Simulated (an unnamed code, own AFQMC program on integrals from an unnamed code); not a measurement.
# NHO (singlet): AFQMC on the coupled-cluster ladder at distance N1–O2 = 2.614 Å, cc-pVDZ

Aim: compute NHO (singlet) with auxiliary-field quantum Monte Carlo on the same integrals as coupled cluster, and set the energies side by side.

Method: cc-pVDZ, frozen cores; program: unnamed code, Gaussian basis, and an in-house AFQMC program on its integrals; all values are calculated.

Plan: PBE (unrestricted); r2SCAN (unrestricted); PBE0 (unrestricted); B3LYP (unrestricted); wB97M-V (unrestricted); B2PLYP (unrestricted); CCSD(T) on RHF; CCSDT(Q) on RHF; Phaseless AFQMC, CISD trial on RHF; Phaseless AFQMC, single-determinant trial on RHF; UHF; CCSD(T) on UHF; CCSDT(Q) on UHF; Phaseless AFQMC, CISD trial on UHF; Phaseless AFQMC, single-determinant trial on UHF.

4 further runs of the same task are left out: 1 for a known fault of the program, 3 that didn't finish.

**1. The geometry**

The geometry derives from a PBE0/def2-TZVP stationary point (not a proven minimum). One bond is set to the value named and the two fragments are kept rigid.

3 atoms, charge 0, spin multiplicity 1.

Atoms are counted from 1 here; the program's logs count them from 0.

Bond lengths: N1–H3 1.063 Å.

As a file:

```csv
atom,x (Å),y (Å),z (Å)
N1,0.00000,-0.25788,1.31264
O2,0.00000,0.18318,-1.26389
H3,0.00000,0.67595,1.82124
```

**2. PBE (unrestricted)**

File in.yaml:

```yaml
crystal:
  periodic: [false, false, false]
  atoms:
    - {symbol: N, position_ang: [0.000000, -0.257877, 1.312637]}
    - {symbol: O, position_ang: [0.000000, 0.183175, -1.263886]}
    - {symbol: H, position_ang: [0.000000, 0.675947, 1.821238]}
basis:
  gaussian: {orbitals: cc-pVDZ}
magnetization: {spin_polarized: true, initial_magnetization: 0}
hamiltonian: {xc: {name: PBE}}
output: {orbitals: {seedname: orbitals}}
```

Launch:

```console
dft run in.yaml --threads 1 --pin off --events-out ev --progress --plain --max-ram 1382MiB
```

Standard output:

```text
Functional definition: PBE
  name "PBE"
  cite "Perdew, Burke & Ernzerhof, Phys. Rev. Lett. 77, 3865 (1996) doi:10.1103/PhysRevLett.77.3865"
  parent pbe
  parameter kappa = 0.804
  parameter beta = 0.06672455060314922
  exchange = pbe_x(kappa = kappa, mu = beta*pi^2/3)
  correlation = pbe_c(beta = beta)
391 factors; their error is unknown
mean field evaluation 1: about -3521.4135 eV, gradient 5.9e1 eV
mean field evaluation 2: about -3287.2293 eV, gradient 1.4e2 eV
mean field evaluation 4: about -3523.5781 eV, gradient 5.6e1 eV
mean field evaluation 8: about -3512.6945 eV, gradient 6.4e1 eV
mean field evaluation 16: about -3538.8951 eV, gradient 5.6e-4 eV
mean field evaluation 32: about -3541.3290 eV, gradient 2.9e-3 eV
mean field evaluation 64: about -3540.0822 eV, gradient 3.0e0 eV
mean field evaluation 96: about -3541.3289 eV, gradient 2.2e-2 eV
mean field evaluation 128: about -3541.3216 eV, gradient 1.1e-3 eV
mean field evaluation 160: about -3539.5059 eV, gradient 1.1e1 eV
mean field -3541.32897992 eV, -130.1414396132 hartree, gradient 1.2e-6 eV, S^2 1.848384; 12 other end points of the search recorded, 0 dependent functions left out
reference -3541.32899643 eV, -130.1414402196 hartree; 8, 8 occupied and 25, 25 virtual orbitals, 391 factors
Total energy: -3541.32899643 eV, -130.1414402196 hartree
```

Run time: 7 s. Hardware: 1 thread of Arm Neoverse V1, shared host.

From the report: ⟨S²⟩ of the determinant 1.848 (pure singlet: 0.00). The determinant is far from a pure spin state, so its energy mixes those of several spin states (harmless only where they are near-degenerate, as at dissociation).

**3. r2SCAN (unrestricted)**

in.yaml: that of step 2 with these lines changed.

```diff
@@ -9,3 +9,2 @@
 magnetization: {spin_polarized: true, initial_magnetization: 0}
-hamiltonian: {xc: {name: PBE}}
-output: {orbitals: {seedname: orbitals}}
+hamiltonian: {xc: {name: r2SCAN}}
```

Launched as before.

Standard output, cut to the lines that bear on the results:

```text
Functional definition: r2SCAN
  name "r2SCAN"
  cite "Furness, Kaplan, Ning, Perdew & Sun, J. Phys. Chem. Lett. 11, 8208 (2020) doi:10.1021/acs.jpclett.0c02405"
  cite "Furness, Kaplan, Ning, Perdew & Sun, J. Phys. Chem. Lett. 11, 9248 (2020) doi:10.1021/acs.jpclett.0c03077"
  parent r2scan
[...]
391 factors; their error is unknown
[...]
mean field -3543.84018184 eV, -130.2337245814 hartree, gradient 6.7e-6 eV, S^2 1.922639; 5 other end points of the search recorded, 0 dependent functions left out
reference -3543.84018634 eV, -130.2337247469 hartree; 8, 8 occupied and 25, 25 virtual orbitals, 391 factors
Total energy: -3543.84018634 eV, -130.2337247469 hartree
```

Wall time 7 s (1 thread of Arm Neoverse V1, shared host).

From the report: ⟨S²⟩ of the determinant 1.923 (pure singlet: 0.00). The determinant is far from a pure spin state, so its energy mixes those of several spin states (harmless only where they are near-degenerate, as at dissociation).

**4. PBE0 (unrestricted)**

in.yaml: that of step 3 with these lines changed.

```diff
@@ -9,2 +9,3 @@
 magnetization: {spin_polarized: true, initial_magnetization: 0}
-hamiltonian: {xc: {name: r2SCAN}}
+hamiltonian: {xc: {name: PBE0}}
+output: {orbitals: {seedname: orbitals}}
```

The command is unchanged.

Standard output, cut to the lines that bear on the results:

```text
Functional definition: PBE0
  name "PBE0"
  cite "Adamo & Barone, J. Chem. Phys. 110, 6158 (1999) doi:10.1063/1.478522"
  cite "Perdew, Burke & Ernzerhof, Phys. Rev. Lett. 77, 3865 (1996) doi:10.1103/PhysRevLett.77.3865"
  parent pbe
[...]
314 factors; integrals over basis functions are off by at most 4.7e-4 eV
[...]
mean field -3541.79588620 eV, -130.1585981024 hartree, gradient 2.1e-6 eV, S^2 1.943085; 5 other end points of the search recorded, 0 dependent functions left out
reference -3541.79589844 eV, -130.1585985521 hartree; 8, 8 occupied and 25, 25 virtual orbitals, 314 factors
Total energy: -3541.79589844 eV, -130.1585985521 hartree
```

Wall time 4.7 s (1 thread of Arm Neoverse V1, shared host).

From the report: ⟨S²⟩ of the determinant 1.943 (pure singlet: 0.00). The determinant is far from a pure spin state, so its energy mixes those of several spin states (harmless only where they are near-degenerate, as at dissociation).

**5. B3LYP (unrestricted)**

in.yaml: that of step 4 with these lines changed.

```diff
@@ -9,3 +9,2 @@
 magnetization: {spin_polarized: true, initial_magnetization: 0}
-hamiltonian: {xc: {name: PBE0}}
-output: {orbitals: {seedname: orbitals}}
+hamiltonian: {xc: {name: B3LYP}}
```

Same command.

Standard output, cut to the lines that bear on the results:

```text
Functional definition: B3LYP
  name "B3LYP"
  cite "Stephens, Devlin, Chabalowski & Frisch, J. Phys. Chem. 98, 11623 (1994) doi:10.1021/j100096a001"
  cite "Becke, Phys. Rev. A 38, 3098 (1988) doi:10.1103/PhysRevA.38.3098"
  cite "Lee, Yang & Parr, Phys. Rev. B 37, 785 (1988) doi:10.1103/PhysRevB.37.785"
  cite "Vosko, Wilk & Nusair, Can. J. Phys. 58, 1200 (1980) doi:10.1139/p80-159"
[...]
314 factors; integrals over basis functions are off by at most 4.7e-4 eV
[...]
mean field -3545.59246043 eV, -130.2981196318 hartree, gradient 3.9e-6 eV, S^2 1.921087; 5 other end points of the search recorded, 0 dependent functions left out
reference -3545.59259477 eV, -130.2981245687 hartree; 8, 8 occupied and 25, 25 virtual orbitals, 314 factors
Total energy: -3545.59259477 eV, -130.2981245687 hartree
```

Run time: 3.3 s. Hardware: 1 thread of Arm Neoverse V1, shared host.

From the report: ⟨S²⟩ of the determinant 1.921 (pure singlet: 0.00). The determinant is far from a pure spin state, so its energy mixes those of several spin states (harmless only where they are near-degenerate, as at dissociation).

**6. wB97M-V (unrestricted)**

in.yaml: that of step 5 with these lines changed.

```diff
@@ -9,2 +9,3 @@
 magnetization: {spin_polarized: true, initial_magnetization: 0}
-hamiltonian: {xc: {name: B3LYP}}
+hamiltonian: {xc: {name: wB97M-V}}
+output: {orbitals: {seedname: orbitals}}
```

The command is unchanged.

Standard output, cut to the lines that bear on the results:

```text
Functional definition: wB97M-V
  name "wB97M-V"
  cite "Mardirossian & Head-Gordon, J. Chem. Phys. 144, 214110 (2016) doi:10.1063/1.4952647"
  cite "Becke, J. Chem. Phys. 107, 8554 (1997) doi:10.1063/1.475007"
  cite "Vydrov & Van Voorhis, J. Chem. Phys. 133, 244103 (2010) doi:10.1063/1.3521275"
  # Of w^i u^j: cxij and so on, Table III.
[...]
  gx(w, u) = 1 - cx + cx01*u + cx10*w
  gss(w, u) = css00 + css04*u^4 + css10*w + css20*w^2 + css43*w^4*u^3
  gos(w, u) = cos00 + cos10*w + (cos20 + cos21*u)*w^2 + (cos60 + cos61*u)*w^6
[...]
      + integral(e_c_pw_mod_opposite_spin*gos(b97_w_opposite, b97_u_opposite)) + vv10(b, c)
314 factors; integrals over basis functions are off by at most 4.7e-4 eV
75 factors; integrals over basis functions are off by at most 7.6e-5 eV
[...]
mean field -3544.41960790 eV, -130.2550180963 hartree, gradient 1.9e-6 eV, S^2 1.949035; 8 other end points of the search recorded, 0 dependent functions left out
reference -3544.41962550 eV, -130.2550187432 hartree; 8, 8 occupied and 25, 25 virtual orbitals, 314 factors
Total energy: -3544.41962550 eV, -130.2550187432 hartree
```

It took 30 s on 1 thread of Arm Neoverse V1, shared host.

From the report: ⟨S²⟩ of the determinant 1.949 (pure singlet: 0.00). The determinant is far from a pure spin state, so its energy mixes those of several spin states (harmless only where they are near-degenerate, as at dissociation).

**7. B2PLYP (unrestricted)**

in.yaml: that of step 6 with these lines changed.

```diff
@@ -9,3 +9,3 @@
 magnetization: {spin_polarized: true, initial_magnetization: 0}
-hamiltonian: {xc: {name: wB97M-V}}
-output: {orbitals: {seedname: orbitals}}
+hamiltonian: {xc: {name: B2PLYP}}
+correlation: {electrons: outside_noble_gas}
```

Launched as before.

Standard output, cut to the lines that bear on the results:

```text
Functional definition: B2PLYP
  name "B2PLYP"
  cite "Grimme, J. Chem. Phys. 124, 034108 (2006) doi:10.1063/1.2148954"
  cite "Becke, Phys. Rev. A 38, 3098 (1988) doi:10.1103/PhysRevA.38.3098"
  cite "Lee, Yang & Parr, Phys. Rev. B 37, 785 (1988) doi:10.1103/PhysRevB.37.785"
[...]
314 factors; integrals over basis functions are off by at most 4.7e-4 eV
[...]
mean field -3540.82503153 eV, -130.1229198513 hartree, gradient 3.3e-7 eV, S^2 1.975705; 9 other end points of the search recorded, 0 dependent functions left out
2 core orbitals not correlated: weight in the atoms' cores, before any rotation towards them, 1.000 or more for the frozen orbitals, at most 0.000 for the correlated occupied ones
reference -3540.82511707 eV, -130.1229229947 hartree; 6, 6 occupied and 25, 25 virtual orbitals, 314 factors
second order -6.76429230 eV of doubles, -0.00000000 eV of singles
Total energy: -3542.65147599 eV, -130.1900404471 hartree
```

Run time: 12 s. Hardware: 1 thread of Arm Neoverse V1, shared host.

From the report: ⟨S²⟩ of the determinant 1.976 (pure singlet: 0.00). The determinant is far from a pure spin state, so its energy mixes those of several spin states (harmless only where they are near-degenerate, as at dissociation).

**8. CCSD(T) on RHF**

in.yaml: that of step 7 with these lines changed.

```diff
@@ -8,4 +8,3 @@
   gaussian: {orbitals: cc-pVDZ}
-magnetization: {spin_polarized: true, initial_magnetization: 0}
-hamiltonian: {xc: {name: B2PLYP}}
-correlation: {electrons: outside_noble_gas}
+magnetization: {spin_polarized: false}
+correlation: {method: ccsd_t, electrons: outside_noble_gas, hamiltonian_folder: ham}
```

Launched as before.

Standard output, cut to the lines that bear on the results:

```text
Functional definition: HF
  name "HF"
  cite "Fock, Z. Phys. 61, 126 (1930) doi:10.1007/BF01340294"
  parent pbe
[...]
314 factors; integrals over basis functions are off by at most 4.7e-4 eV
[...]
mean field -3524.75776792 eV, -129.5324588043 hartree, gradient 2.4e-6 eV, S^2 0.000000; 23 other end points of the search recorded, 0 dependent functions left out; unrestricted orbitals would lower it
[...]
determinant -3524.75776792 eV, -129.5324588043 hartree, with singles and doubles -3532.92771909 eV, -129.8326989723 hartree
determinant -3524.56244622 eV, -129.5252808643 hartree, with singles and doubles -3532.75226760 eV, -129.8262512486 hartree
determinant -3524.53767722 eV, -129.5243706204 hartree, with singles and doubles -3532.70369014 eV, -129.8244660600 hartree
determinant -3524.34284533 eV, -129.5172106804 hartree, with singles and doubles -3532.58358132 eV, -129.8200521423 hartree
[...]
determinant -3524.14211582 eV, -129.5098340072 hartree, with singles and doubles -3532.60354950 eV, -129.8207859593 hartree
determinant -3518.11289401 eV, -129.2882641922 hartree, with singles and doubles -3535.86840391 eV, -129.9407671459 hartree
unrestricted determinant -3530.89533482 eV, -129.7580102278 hartree, S^2 2.0036
2 core orbitals not correlated: weight in the atoms' cores, before any rotation towards them, 1.000 or more for the frozen orbitals, at most 0.000 for the correlated occupied ones
reference -3518.11289401 eV, -129.2882641922 hartree; 6, 6 occupied and 25, 25 virtual orbitals, 314 factors
second order -24.28879562 eV of doubles, -0.00000000 eV of singles
cycle   1  -13.23027014 eV  change    -1.5e0 eV  update   1.3e-1
[...]
cycle  30  -17.75550924 eV  change    5.5e-6 eV  update   1.4e-6
perturbative correction -3.96610386 eV, -0.1457516285 hartree
WARN: the results are in doubt because among natural orbitals full CI differs from the method by +1.674 eV
Total energy: -3539.83450710 eV, -130.0865187500 hartree
In doubt: among natural orbitals full CI differs from the method by +1.674 eV
```

Wall time 7.5 s (1 thread of Arm Neoverse V1, shared host).

From the report: correlation -21.7216 eV; T1 0.049; largest double amplitude 0.72. The program marks this result as in doubt; its last lines say why.

This run also writes the integrals to the folder ham.

**9. CCSDT(Q) on RHF**

in.yaml: that of step 8 with these lines changed.

```diff
@@ -9,2 +9,2 @@
 magnetization: {spin_polarized: false}
-correlation: {method: ccsd_t, electrons: outside_noble_gas, hamiltonian_folder: ham}
+correlation: {method: ccsdt_q, electrons: outside_noble_gas}
```

Same command.

Standard output, cut to the lines that bear on the results:

```text
Functional definition: HF
  name "HF"
  cite "Fock, Z. Phys. 61, 126 (1930) doi:10.1007/BF01340294"
  parent pbe
[...]
529 factors; integrals over basis functions are off by at most 1.9e-7 eV
[...]
mean field -3524.75778050 eV, -129.5324592668 hartree, gradient 2.4e-6 eV, S^2 0.000000; 23 other end points of the search recorded, 0 dependent functions left out; unrestricted orbitals would lower it
[...]
determinant -3524.75778050 eV, -129.5324592668 hartree, with singles and doubles -3532.92773511 eV, -129.8326995609 hartree
determinant -3524.56246428 eV, -129.5252815282 hartree, with singles and doubles -3532.75228730 eV, -129.8262519729 hartree
determinant -3524.53768994 eV, -129.5243710877 hartree, with singles and doubles -3532.70370487 eV, -129.8244666014 hartree
determinant -3524.34286403 eV, -129.5172113677 hartree, with singles and doubles -3532.58359597 eV, -129.8200526809 hartree
[...]
determinant -3524.14213211 eV, -129.5098346057 hartree, with singles and doubles -3532.60358000 eV, -129.8207870805 hartree
determinant -3518.11287837 eV, -129.2882636174 hartree, with singles and doubles -3535.86844449 eV, -129.9407686373 hartree
unrestricted determinant -3530.89534639 eV, -129.7580106530 hartree, S^2 2.0036
2 core orbitals not correlated: weight in the atoms' cores, before any rotation towards them, 1.000 or more for the frozen orbitals, at most 0.000 for the correlated occupied ones
reference -3518.11287837 eV, -129.2882636174 hartree; 6, 6 occupied and 25, 25 virtual orbitals, 529 factors
second order -24.28892473 eV of doubles, -0.00000000 eV of singles
cycle   1  -13.23029062 eV  change    -1.5e0 eV  update   1.5e-1
[...]
cycle  55  -20.29857957 eV  change   -1.5e-6 eV  update   1.3e-7
perturbative correction 2.46537898 eV, 0.0906010063 hartree
WARN: the results are in doubt because among natural orbitals full CI differs from the method by -1.436 eV
Total energy: -3535.94607896 eV, -129.9436216514 hartree
In doubt: among natural orbitals full CI differs from the method by -1.436 eV
```

Wall time 22 s (1 thread of Arm Neoverse V1, shared host).

From the report: correlation -17.8332 eV; T1 0.064; largest double amplitude 0.89. The program marks this result as in doubt; its last lines say why.

**10. Phaseless AFQMC, CISD trial on RHF**

It reads the integrals that the CCSD(T) run on this determinant wrote.

Launch:

```console
afqmc ham --method phaseless --trial cisd --walkers 60 --populations 1 --least-time 40 --time-step 0.005 --steps-per-block 50 --equilibration-blocks 40 --max-blocks 300 --target-error 0.00084 --factor-cut 1e-05 --seed 8273 --release-times 0.24,0.51,0.99,1.62,2.4 --release-step 0.03 --release-every 4 --taylor-order 6
```

Standard output:

```text
orbitals 31  electrons 6 6  factors 203 of 314
reference energy -129.28826419 Eh
CCSD correlation -0.65250272 Eh in 27 cycles, weight of the determinant in the CISD state 0.4265
energy of the start -129.940767 Eh
 block  time / (1/Eh)  mean weight  energy / Eh
     1     0.250  0.9965  -129.904982
     2     0.500  1.0016  -129.903294
     3     0.750  0.9988  -129.903388
     4     1.000  0.9993  -129.911864
     5     1.250  1.0003  -129.911780
     6     1.500  0.9999  -129.889695
     7     1.750  1.0027  -129.888134
     8     2.000  0.9987  -129.909268
     9     2.250  0.9987  -129.912474
    10     2.500  0.9985  -129.907648
    17     4.250  0.9993  -129.932629
    25     6.250  1.0004  -129.910037
    33     8.250  0.9954  -129.919208
    41    10.250  0.9990  -129.892157
    49    12.250  1.0022  -129.954905
    57    14.250  0.9985  -129.901389
    65    16.250  1.0006  -129.909396
    73    18.250  1.0002  -129.934640
    81    20.250  1.0034  -129.986788
    89    22.250  1.0003  -129.926925
    97    24.250  0.9981  -129.887740
   105    26.250  1.0042  -129.989422
   113    28.250  0.9994  -129.974670
   121    30.250  1.0009  -129.857929
   129    32.250  1.0045  -129.894820
   137    34.250  0.9985  -129.892322
   145    36.250  1.0007  -129.931490
   153    38.250  1.0038  -129.912434
   161    40.250  1.0006  -129.884270
   169    42.250  1.0006  -129.936154
   177    44.250  1.0073  -129.942727
   185    46.250  1.0013  -130.021223
   193    48.250  0.9981  -129.932128
   201    50.250  0.9977  -129.886302
   209    52.250  0.9986  -129.938118
   217    54.250  0.9971  -129.907219
   225    56.250  1.0025  -129.948701
   233    58.250  0.9957  -129.924608
   241    60.250  0.9870  -129.909163
   249    62.250  1.0043  -130.002932
   257    64.250  0.9995  -129.910782
   265    66.250  1.0035  -129.897154
   273    68.250  1.0013  -129.937270
   281    70.250  1.0052  -129.988204
   289    72.250  1.0022  -129.969753
   297    74.250  1.0044  -129.914551
   305    76.250  1.0005  -129.984443
   313    78.250  0.9955  -129.861860
   321    80.250  1.0040  -130.073149
   329    82.250  1.0038  -129.932421
   337    84.250  1.0001  -129.938990
blocks merged  error / Eh  count
     1  0.002322  300
     2  0.002559  150
     4  0.003019  75
     8  0.003318  37
    16  0.003487  18
    32  0.004109  9
released: time / (1/Eh)  energy / Eh  error  mean overlap
  0.24  -129.943780  0.005972  0.9982
  0.51  -129.950035  0.006154  1.0040
  0.99  -129.961847  0.011970  0.9967
  1.62  -129.969487  0.013786  1.0284
  2.40  -129.979936  0.012749  1.0552
energy -129.927541 +/- 0.003487 Eh
```

Energy -3535.5085 ± 0.0949 eV. The run doesn't count as converged. Caveats: constraint bias not in the error; error above the target; large difference.

**11. Phaseless AFQMC, single-determinant trial on RHF**

It reads the integrals that the CCSD(T) run on this determinant wrote.

Launch:

```console
afqmc ham --method phaseless --trial hf --walkers 120 --populations 1 --least-time 40 --time-step 0.005 --steps-per-block 20 --equilibration-blocks 160 --max-blocks 600 --target-error 0.00252 --factor-cut 1e-05 --seed 543 --taylor-order 6
```

Standard output:

```text
orbitals 31  electrons 6 6  factors 203 of 314
reference energy -129.28826419 Eh
CCSD correlation -0.65250272 Eh in 27 cycles, weight of the determinant in the CISD state 0.4265
energy of the start -129.288264 Eh
 block  time / (1/Eh)  mean weight  energy / Eh
     1     0.100  1.0042  -129.401816
     2     0.200  1.0032  -129.494647
     3     0.300  1.0019  -129.545407
     4     0.400  1.0054  -129.576437
     5     0.500  1.0006  -129.600108
     6     0.600  0.9992  -129.662069
     7     0.700  1.0005  -129.702890
     8     0.800  0.9990  -129.680814
     9     0.900  1.0044  -129.719371
    10     1.000  1.0017  -129.715872
    20     2.000  0.9993  -129.764267
    39     3.900  1.0028  -129.990683
    58     5.800  1.0008  -129.818766
    77     7.700  1.0026  -129.708992
    96     9.600  1.0008  -129.887580
   115    11.500  0.9989  -129.727815
   134    13.400  0.9981  -129.803976
   153    15.300  1.0008  -129.863913
   172    17.200  0.9980  -129.827507
   191    19.100  0.9997  -129.809544
   210    21.000  0.9927  -129.632667
   229    22.900  0.9952  -129.945310
   248    24.800  0.9993  -129.947801
   267    26.700  0.9969  -129.855619
   286    28.600  1.0028  -129.819127
   305    30.500  1.0061  -130.071283
   324    32.400  1.0046  -129.743671
   343    34.300  0.9996  -129.732508
   362    36.200  0.9982  -129.726139
   381    38.100  1.0047  -129.783243
   400    40.000  1.0023  -129.878917
   419    41.900  0.9982  -129.804530
   438    43.800  0.9958  -129.748866
   457    45.700  0.9970  -129.724166
   476    47.600  1.0008  -129.824416
   495    49.500  1.0041  -129.694673
   514    51.400  0.9991  -129.717902
   533    53.300  1.0025  -129.850674
   552    55.200  1.0008  -129.747034
   571    57.100  1.0034  -129.864923
   590    59.000  0.9958  -129.816511
   609    60.900  1.0003  -129.862518
   628    62.800  1.0036  -129.753462
   647    64.700  1.0031  -129.701448
   666    66.600  0.9976  -129.780991
   685    68.500  1.0004  -129.790897
   704    70.400  1.0020  -129.850295
   723    72.300  1.0039  -129.861172
   742    74.200  0.9991  -129.987132
blocks merged  error / Eh  count
     1  0.004337  600
     2  0.005644  300
     4  0.007096  150
     8  0.008564  75
    16  0.010911  37
    32  0.011794  18
    64  0.011320  9
energy -129.816266 +/- 0.011794 Eh
```

Energy -3532.4805 ± 0.3209 eV. The run doesn't count as converged. Caveats: constraint bias not in the error; error above the target; large difference.

(Part 1 of 2 ends here.)
